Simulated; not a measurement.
# Property card for Nb

Nb:
```
CELL_PARAMETERS angstrom
     -1.62380     1.62380     1.62380
      1.62380    -1.62380     1.62380
      1.62380     1.62380    -1.62380
ATOMIC_POSITIONS crystal
  Nb 0.00000 0.00000 0.00000
```

Space group Im-3m (No. 229), bcc (W type); conventional cell a = 3.2476 Å, b = 3.2476 Å, c = 3.2476 Å, α = 90.00°, β = 90.00°, γ = 90.00°.

Method: DFT-LDA with PAW potentials. Geometry: relaxed at this level of theory. Other levels are named where they apply.

### Cell and energy

- Volume per atom: 17.13 Å³
- Density: 9.01 g/cm³

### Electronic structure

* **Electronic character**: metallic (no gap)
* **Density of states at the Fermi level**: 1.4 states/eV per atom (mean over ±0.08 eV)

### Mechanics

* **Bulk modulus (Birch–Murnaghan fit)**: 188 GPa
* **Pressure derivative B′**: 3.5
* **Elastic constants (relaxed ions, GPa)**: C11 = 276, C12 = 148, C44 = 10.7
* **Mechanical stability**: stable (all eigenvalues of C positive)
* **Hill bulk and shear moduli**: 191 and 24.0 GPa
* **Young's modulus**: 69.2 GPa
* **Poisson's ratio**: 0.44
* **Debye temperature from the elastic constants**: 215 K

Measured values beside these (the calculation is for a static lattice, so differences also hold thermal and zero-point effects unless the basis says static lattice):

| quantity | measured | LDA | basis and source |
|---|---|---|---|
| a (Å) | 3.294 | 3.248 | static lattice; 0 K; static lattice: zero-point anharmonic expansion removed; as given in Daniel Mejia-Rodriguez, S. B. Trickey, Physical review. B. (2018), arXiv:1807.09216 |
| B₀ (GPa) | 173 | 188 | static lattice; 0 K; 0 K value with the zero-point phonon effect removed; as given in Daniel Mejia-Rodriguez, S. B. Trickey, Physical review. B. (2018), arXiv:1807.09216 |
| C11 (GPa) | 253 | 276 | 0 K or low temperature; 4 K; as given in Rui Wang, Xiaoxiao Ma, Linfeng Zhang et al., Physical Review Materials (2022), arXiv:2209.12322 |
| C12 (GPa) | 133 | 148 | 0 K or low temperature; 4 K; as given in Rui Wang, Xiaoxiao Ma, Linfeng Zhang et al., Physical Review Materials (2022), arXiv:2209.12322 |
| C44 (GPa) | 30.8 | 10.7 | 0 K or low temperature; 4 K; as given in Rui Wang, Xiaoxiao Ma, Linfeng Zhang et al., Physical Review Materials (2022), arXiv:2209.12322 |

The LDA relaxation kept the symmetry of its start. The run is not spin-polarised. As this level gives no gap, shear constants depend on the k-mesh and smearing (Fermi–Dirac, 0.1 eV here). Scalar-relativistic: spin–orbit coupling is off unless named, which matters more the heavier the elements.

Potentials: the earlier of the program's two PAW sets. The files were generated under PBE; for other functionals the program regenerates the frozen cores, and for LDA and PBEsol the local potential too.
